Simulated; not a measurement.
# C4H6O2: one molecule under many settings, part 2 of 2

Gaussian basis; the settings change from run to run. The steps go on from the part before.

### Step 6. revPBE/def2-SVPD

This run has charge +1, multiplicity 2, D4 dispersion.

in.yaml reads:

```yaml
crystal:
  periodic: [false, false, false]
  atoms:
    - {symbol: O, position_ang: [-1.440203, -0.707680, 2.069613]}
    - {symbol: C, position_ang: [-0.866943, -0.389282, 1.074064]}
    - {symbol: C, position_ang: [0.613029, -0.479517, 0.768341]}
    - {symbol: C, position_ang: [0.783041, 0.434023, -0.433011]}
    - {symbol: C, position_ang: [-0.598075, 0.360480, -1.073685]}
    - {symbol: O, position_ang: [-1.509500, 0.126141, 0.000902]}
    - {symbol: H, position_ang: [0.835186, -1.524337, 0.528664]}
    - {symbol: H, position_ang: [1.195962, -0.211363, 1.647461]}
    - {symbol: H, position_ang: [0.992397, 1.455497, -0.107492]}
    - {symbol: H, position_ang: [1.573752, 0.127589, -1.117613]}
    - {symbol: H, position_ang: [-0.676362, -0.470470, -1.782323]}
    - {symbol: H, position_ang: [-0.902284, 1.278930, -1.574931]}
basis:
  gaussian: {orbitals: def2-SVPD}
total_charge: 1
magnetization: {spin_polarized: true, initial_magnetization: 1}
hamiltonian: {xc: {name: revPBE}, dispersion: d4}
output: {forces: true}
```

Launch:

```
> dft run in.yaml --threads 4 --pin off --events-out ev --progress --plain --max-ram 10444MiB
```

What it wrote, shortened:

```text
Functional definition: revPBE
  name "revPBE"
  cite "Zhang & Yang, Phys. Rev. Lett. 80, 890 (1998) doi:10.1103/PhysRevLett.80.890"
  cite "Perdew, Burke & Ernzerhof, Phys. Rev. Lett. 77, 3865 (1996) doi:10.1103/PhysRevLett.77.3865"
[...]
1430 factors; their error is unknown
[...]
mean field -8322.27218918 eV, -305.8378619136 hartree, gradient 1.2e-5 eV, S^2 0.753328; 6 other end points of the search recorded, 0 dependent functions left out
[...]
reference -8322.27225091 eV, -305.8378641823 hartree; 23, 22 occupied and 151, 152 virtual orbitals, 1430 factors
Total energy: -8323.01292262 eV, -305.8650833654 hartree
Atom 0 at    -1.440203    -0.707680     2.069613 Å, force    -0.933216    -0.907630     2.276769 eV/Å
Atom 1 at    -0.866943    -0.389282     1.074064 Å, force     0.201414     1.396851    -3.099702 eV/Å
Atom 2 at     0.613029    -0.479517     0.768341 Å, force     0.946229    -0.551202     0.651465 eV/Å
Atom 3 at     0.783041     0.434023    -0.433011 Å, force    -0.762358     0.710451    -0.414339 eV/Å
Atom 4 at    -0.598075     0.360480    -1.073685 Å, force     1.038600    -0.407985    -0.203060 eV/Å
Atom 5 at    -1.509500     0.126141     0.000902 Å, force    -0.631523     0.004932     0.885013 eV/Å
Atom 6 at     0.835186    -1.524337     0.528664 Å, force     0.028743    -0.622479     0.008376 eV/Å
Atom 7 at     1.195962    -0.211363     1.647461 Å, force     0.300282     0.077990     0.506410 eV/Å
Atom 8 at     0.992397     1.455497    -0.107492 Å, force     0.096577     0.433502     0.274751 eV/Å
Atom 9 at     1.573752     0.127589    -1.117613 Å, force     0.418028    -0.384500    -0.183896 eV/Å
Atom 10 at    -0.676362    -0.470470    -1.782323 Å, force    -0.211883    -0.324820    -0.391037 eV/Å
Atom 11 at    -0.902284     1.278930    -1.574931 Å, force    -0.490893     0.574890    -0.310752 eV/Å
Dipole moment:     0.513435     0.035156    -0.322097 e Å
```

Run time: 8.5 s. Hardware: 4 threads of Arm Neoverse V2, shared host.

Largest force 3.406 eV/Å, ⟨S²⟩ 0.753.

### Step 7. r2SCANh/cc-pVTZ

Set apart from the defaults: multiplicity 3, high accuracy.

Changes to in.yaml since step 6:

```diff
@@ -16,6 +16,5 @@
 basis:
-  gaussian: {orbitals: def2-SVPD}
-total_charge: 1
-magnetization: {spin_polarized: true, initial_magnetization: 1}
-hamiltonian: {xc: {name: revPBE}, dispersion: d4}
-output: {forces: true}
+  gaussian: {orbitals: cc-pVTZ}
+magnetization: {spin_polarized: true, initial_magnetization: 2}
+hamiltonian: {xc: {name: r2SCANh}}
+accuracy: high
```

Launched as before.

What it wrote, shortened:

```text
Functional definition: r2SCANh
  name "r2SCANh"
  cite "Bursch, Neugebauer, Ehlert & Grimme, J. Chem. Phys. 156, 134105 (2022) doi:10.1063/5.0086040"
  cite "Furness, Kaplan, Ning, Perdew & Sun, J. Phys. Chem. Lett. 11, 8208 (2020) doi:10.1021/acs.jpclett.0c02405"
  cite "Furness, Kaplan, Ning, Perdew & Sun, J. Phys. Chem. Lett. 11, 9248 (2020) doi:10.1021/acs.jpclett.0c03077"
  parent r2scan
[...]
4795 factors; integrals over basis functions are off by at most 3.3e-9 eV
[...]
mean field -8333.12326180 eV, -306.2366314773 hartree, gradient 5.0e-8 eV, S^2 2.010118; 2 other end points of the search recorded, 0 dependent functions left out
reference -8333.12326401 eV, -306.2366315587 hartree; 24, 22 occupied and 240, 242 virtual orbitals, 4795 factors
Total energy: -8333.12326401 eV, -306.2366315587 hartree
```

Wall time 39 s (4 threads of Arm Neoverse V2, shared host); peak memory 2.7 GiB.

⟨S²⟩ 2.010.

### Step 8. B97M-V/6-31++G**

This run has charge +1, multiplicity 2, high accuracy, the search for lower states set to off.

Changes to in.yaml since step 7:

```diff
@@ -16,5 +16,7 @@
 basis:
-  gaussian: {orbitals: cc-pVTZ}
-magnetization: {spin_polarized: true, initial_magnetization: 2}
-hamiltonian: {xc: {name: r2SCANh}}
+  gaussian: {orbitals: "6-31++G**"}
+total_charge: 1
+magnetization: {spin_polarized: true, initial_magnetization: 1}
+hamiltonian: {xc: {name: B97M-V}}
 accuracy: high
+scf: {lower_state_search: off}
```

Same command.

What it wrote, shortened:

```text
Functional definition: B97M-V
  name "B97M-V"
  cite "Mardirossian & Head-Gordon, J. Chem. Phys. 142, 074111 (2015) doi:10.1063/1.4907719"
  cite "Becke, J. Chem. Phys. 107, 8554 (1997) doi:10.1063/1.475007"
  cite "Vydrov & Van Voorhis, J. Chem. Phys. 133, 244103 (2010) doi:10.1063/1.3521275"
  # Of w^i u^j: cxij and so on, Table III.
[...]
  gx(w, u) = cx00 + cx01*u + cx02*u^2 + (cx10 + cx11*u)*w
  gss(w, u) = css00 + css02*u^2 + css10*w + (css32*w^3 + css42*w^4)*u^2
  gos(w, u) = cos00 + cos01*u + cos03*u^3 + cos10*w + cos32*w^3*u^2
[...]
      + integral(e_c_pw_mod_opposite_spin*gos(b97_w_opposite, b97_u_opposite)) + vv10(b, c)
[...]
3267 factors; integrals over basis functions are off by at most 3.5e-9 eV
[...]
mean field -8329.44547083 eV, -306.1014751522 hartree, gradient 2.7e-8 eV, S^2 0.755788; 0 other end points of the search recorded, 0 dependent functions left out
reference -8329.44548621 eV, -306.1014757173 hartree; 23, 22 occupied and 127, 128 virtual orbitals, 3267 factors
Total energy: -8329.44548621 eV, -306.1014757173 hartree
Checks for a lower state left out: stability, starts, cluster_reference, orbital_swaps, neighbouring_geometries, increment
```

Wall time 36 s (4 threads of Arm Neoverse V2, shared host); peak memory 0.63 GiB.

⟨S²⟩ 0.756.

### Step 9. B3LYP/def2-TZVPP

This run has charge -1, multiplicity 2, restricted open-shell orbitals, atoms shaken by 0.03 Å, a point charge of 1.00 e beside it, D3(BJ) with three-body dispersion.

in.yaml reads:

```yaml
crystal:
  periodic: [false, false, false]
  atoms:
    - {symbol: O, position_ang: [-1.411345, -0.719449, 2.131692]}
    - {symbol: C, position_ang: [-0.905281, -0.465553, 1.057118]}
    - {symbol: C, position_ang: [0.592801, -0.531203, 0.763057]}
    - {symbol: C, position_ang: [0.796147, 0.394522, -0.463664]}
    - {symbol: C, position_ang: [-0.599939, 0.342638, -1.073164]}
    - {symbol: O, position_ang: [-1.533240, 0.101421, -0.037369]}
    - {symbol: H, position_ang: [0.841508, -1.508823, 0.521820]}
    - {symbol: H, position_ang: [1.146853, -0.176868, 1.649536]}
    - {symbol: H, position_ang: [0.982842, 1.479777, -0.067677]}
    - {symbol: H, position_ang: [1.581367, 0.097216, -1.092565]}
    - {symbol: H, position_ang: [-0.650125, -0.453142, -1.780904]}
    - {symbol: H, position_ang: [-0.913986, 1.281983, -1.513873]}
basis:
  gaussian: {orbitals: def2-TZVPP, point_charges: [{charge: 1.00, position_ang: [4.136, -0.619, -0.383]}]}
total_charge: -1
magnetization: {spin_polarized: false, initial_magnetization: 1}
hamiltonian: {xc: {name: B3LYP}, dispersion: d3bjatm}
```

The command is unchanged.

What it wrote, shortened:

```text
Functional definition: B3LYP
  name "B3LYP"
  cite "Stephens, Devlin, Chabalowski & Frisch, J. Phys. Chem. 98, 11623 (1994) doi:10.1021/j100096a001"
  cite "Becke, Phys. Rev. A 38, 3098 (1988) doi:10.1103/PhysRevA.38.3098"
  cite "Lee, Yang & Parr, Phys. Rev. B 37, 785 (1988) doi:10.1103/PhysRevB.37.785"
  cite "Vosko, Wilk & Nusair, Can. J. Phys. 58, 1200 (1980) doi:10.1139/p80-159"
[...]
1376 factors; their error is unknown
[...]
mean field -8345.81561586 eV, -306.7030668857 hartree, gradient 1.7e-5 eV, S^2 0.750000; 4 other end points of the search recorded, 0 dependent functions left out
reference -8345.81588318 eV, -306.7030767097 hartree; 24, 23 occupied and 246, 247 virtual orbitals, 1376 factors
Total energy: -8346.23559849 eV, -306.7185009627 hartree
```

It took 9 s on 4 threads of Arm Neoverse V2, shared host; peak memory 0.91 GiB.

### Step 10. wB97X/pcseg-2

This run has density fitting with cc-pVTZ-jkfit.

in.yaml reads:

```yaml
crystal:
  periodic: [false, false, false]
  atoms:
    - {symbol: O, position_ang: [-1.440203, -0.707680, 2.069613]}
    - {symbol: C, position_ang: [-0.866943, -0.389282, 1.074064]}
    - {symbol: C, position_ang: [0.613029, -0.479517, 0.768341]}
    - {symbol: C, position_ang: [0.783041, 0.434023, -0.433011]}
    - {symbol: C, position_ang: [-0.598075, 0.360480, -1.073685]}
    - {symbol: O, position_ang: [-1.509500, 0.126141, 0.000902]}
    - {symbol: H, position_ang: [0.835186, -1.524337, 0.528664]}
    - {symbol: H, position_ang: [1.195962, -0.211363, 1.647461]}
    - {symbol: H, position_ang: [0.992397, 1.455497, -0.107492]}
    - {symbol: H, position_ang: [1.573752, 0.127589, -1.117613]}
    - {symbol: H, position_ang: [-0.676362, -0.470470, -1.782323]}
    - {symbol: H, position_ang: [-0.902284, 1.278930, -1.574931]}
basis:
  gaussian: {orbitals: pcseg-2, fitting: {mean_field: cc-pVTZ-jkfit}}
hamiltonian: {xc: {name: wB97X}}
output: {forces: true}
```

The command is unchanged.

What it wrote, shortened:

```text
Functional definition: wB97X
  name "wB97X"
  cite "Chai & Head-Gordon, J. Chem. Phys. 128, 084106 (2008) doi:10.1063/1.2834918"
  cite "Becke, J. Chem. Phys. 107, 8554 (1997) doi:10.1063/1.475007"
[...]
  # The coefficients of nought are those of the uniform gas.
[...]
      + exact_x_lr(omega)
[...]
      + integral(e_c_pw_opposite_spin*poly(b97_u_opposite, 1, cos1, cos2, cos3, cos4))
654 factors; integrals over basis functions are off by at most 7.7e-1 eV
654 factors; integrals over basis functions are off by at most 2.0e-6 eV
[...]
mean field -8341.32815414 eV, -306.5381557093 hartree, gradient 2.8e-5 eV, S^2 0.000000; 0 other end points of the search recorded, 0 dependent functions left out
[...]
reference -8341.32811661 eV, -306.5381543303 hartree; 23, 23 occupied and 241, 241 virtual orbitals, 654 factors
Total energy: -8341.32811661 eV, -306.5381543303 hartree
[...]
Atom 2 at     0.613029    -0.479517     0.768341 Å, force     0.139993    -0.141124     0.113634 eV/Å
Atom 3 at     0.783041     0.434023    -0.433011 Å, force     0.133067     0.117114    -0.052506 eV/Å
Atom 4 at    -0.598075     0.360480    -1.073685 Å, force    -0.043006     0.031144    -0.230831 eV/Å
Atom 5 at    -1.509500     0.126141     0.000902 Å, force    -0.042723    -0.002187     0.052291 eV/Å
Atom 6 at     0.835186    -1.524337     0.528664 Å, force    -0.023572     0.084213     0.016202 eV/Å
Atom 7 at     1.195962    -0.211363     1.647461 Å, force    -0.043250    -0.010063    -0.059042 eV/Å
Atom 8 at     0.992397     1.455497    -0.107492 Å, force    -0.017729    -0.070776    -0.024771 eV/Å
Atom 9 at     1.573752     0.127589    -1.117613 Å, force    -0.060404     0.011566     0.050361 eV/Å
Atom 10 at    -0.676362    -0.470470    -1.782323 Å, force     0.005935     0.061650     0.059075 eV/Å
Atom 11 at    -0.902284     1.278930    -1.574931 Å, force     0.021762    -0.068852     0.039969 eV/Å
Dipole moment:     0.728474     0.168323    -0.676708 e Å
```

Run time: 6.5 s. Hardware: 4 threads of Arm Neoverse V2, shared host; peak memory 0.8 GiB.

Largest force 0.237 eV/Å, dipole 4.84 D.

### Step 11. All runs side by side

```csv
level,charge,multiplicity,geometry,functions,energy (eV),time
PBEsol/def2-mTZVPP,0,1,shaken,154,-8301.082,1.1 s
revPBE/aug-cc-pVDZ,0,3,relaxed,192,-8333.639,10 s
r2SCANh/def2-SVP,0,1,"relaxed, point charge",114,-8328.876,2.2 s
wB97/STO-3G,0,3,relaxed,36,-8227.195,0.9 s
revPBE/def2-SVPD,1,2,relaxed,174,-8323.013,8.5 s
r2SCANh/cc-pVTZ,0,3,relaxed,264,-8333.123,39 s
B97M-V/6-31++G**,1,2,relaxed,150,-8329.445,36 s
B3LYP/def2-TZVPP,-1,2,"shaken, point charge",270,-8346.236,9 s
wB97X/pcseg-2,0,1,relaxed,264,-8341.328,6.5 s
```

### Step 12. What came out

What follows sums up all 2 parts.

| quantity | value |
| --- | --- |
| runs | 9 |
| quickest | wB97/STO-3G, 0.9 s |
| slowest | r2SCANh/cc-pVTZ, 39 s |

**Reading.** The runs differ in state or geometry as well as level, so their energies can't be set against each other. Run time spans a factor of 43, from wB97/STO-3G to r2SCANh/cc-pVTZ. The jobs differ in tasks and options as well as level. At the PBE0-D4/def2-TZVP geometry and in the same state, runs without warnings or point charges leave forces up to 0.24 eV/Å (wB97X/pcseg-2), against 5.0 eV/Å where the atoms were moved.
